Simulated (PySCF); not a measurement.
# CH4O (methanol): M06-2X/def2-TZVP

What is the energy change on altering one bond length of CH4O (methanol) at M06-2X/def2-TZVP? Input form: a Python script.

The calculation is run with PySCF 2.14.0.

1 further run of the same task is left out (set aside as unsound or not needed).

**Measured values to compare with.**

NIST CCCBDB quotes, for the gas: dipole moment 1.7 D.

The results are compared with them further down.

## Step 1: The system as given

CH4O: 6 atoms, total charge 0, spin state singlet. As SMILES, `CO`. The coordinates come from a PBE0-D4/def2-TZVP relaxation.

Bond lengths: C1–O2 1.409 Å, C1–H3 1.090 Å, C1–H4 1.097 Å, C1–H5 1.097 Å, O2–H6 0.959 Å. Angles: C1–O2–H6 108.5°, O2–C1–H3 107.0°, O2–C1–H4 112.4°, O2–C1–H5 112.4°, H3–C1–H4 108.1°, H3–C1–H5 108.1°, H4–C1–H5 108.6°.

## Step 2: The energy at M06-2X/def2-TZVP

input.xyz reads:

```xyz
6

C     -0.088400    -0.207400    -0.275700
O     -0.165000     0.316500     1.030100
H     -0.864700    -0.968400    -0.360900
H      0.878800    -0.683600    -0.479200
H     -0.272700     0.554400    -1.043400
H      0.512100     0.988500     1.129100
```

job.py reads:

```python
from pyscf import gto, dft

molecule = gto.M(
    atom='input.xyz',
    basis='def2-tzvp',
    verbose=3,
    max_memory=1860,
    spin=0,
)

mf = dft.RKS(molecule, xc='m06-2x')
mf.grids.level = 5
mf.conv_tol = 1e-10
mf.kernel()
if not mf.converged:
    mf = mf.newton().run(mf.mo_coeff, mf.mo_occ)

e_final = mf.e_tot
print('Final energy', e_final)
```

The run is started by

```
$ OMP_NUM_THREADS=1 python job.py
```

Log:

```text
converged SCF energy = -115.715183822549
Final energy -115.71518382254914
```

Wall time 20 s (1 thread of Intel Xeon at 2.70GHz, shared host); peak memory 0.47 GiB.

## Step 3: The distorted shape, same level

input.py reads:

```python
from pyscf import gto, dft

mol = gto.M(
    atom='''
C     -0.291520    -0.408990    -0.305399
O     -0.368120     0.114910     1.000401
H     -1.067820    -1.169990    -0.390599
H      0.675680    -0.885190    -0.508899
H     -0.475820     0.352810    -1.073099
H      0.512100     0.988500     1.129100
''',
    max_memory=1860,
    spin=0,
    verbose=3,
    basis='def2-tzvp',
    charge=0,
)

ks = dft.RKS(mol)
ks.xc = 'm06-2x'
ks.conv_tol = 1e-10
ks.grids.level = 5
ks.kernel()
if not ks.converged:
    ks = ks.newton().run(ks.mo_coeff, ks.mo_occ)

e_final = ks.e_tot
print('Final energy', e_final)
```

The run is started by

```
$ OMP_NUM_THREADS=1 python input.py
```

Log:

```text
converged SCF energy = -115.670676681201
Final energy -115.67067668120106
```

It took 26 s on 1 thread of Intel Xeon at 2.70GHz, shared host; peak memory 0.47 GiB.

## Step 4: Results

At M06-2X/def2-TZVP:

```
                                                         quantity          value
                                        first shape: total energy  -115.71518 Eh
                                       first shape: dipole moment         1.73 D
                                         first shape: HOMO energy       -9.61 eV
                                         first shape: LUMO energy        1.70 eV
                                       first shape: HOMO–LUMO gap       11.32 eV
                                    distorted shape: total energy  -115.67068 Eh
                                   distorted shape: dipole moment         1.82 D
                                     distorted shape: HOMO energy       -9.43 eV
                                     distorted shape: LUMO energy        0.42 eV
                                   distorted shape: HOMO–LUMO gap        9.85 eV
energy change with the O2–H6 bond stretched from 0.959 to 1.247 Å       1.211 eV
```

In words: With the O2–H6 bond stretched from 0.959 to 1.247 Å the energy rises by 1.21 eV (117 kJ/mol). The first shape isn't relaxed at this level, so the change isn't measured from a minimum. The measured dipole moment is 1.70 D (NIST CCCBDB); the computed value is 0.03 D (1.6 %) too high. Mulliken charges (distorted shape) run from -0.49 on O2 to +0.31 on H6; they depend strongly on the basis.
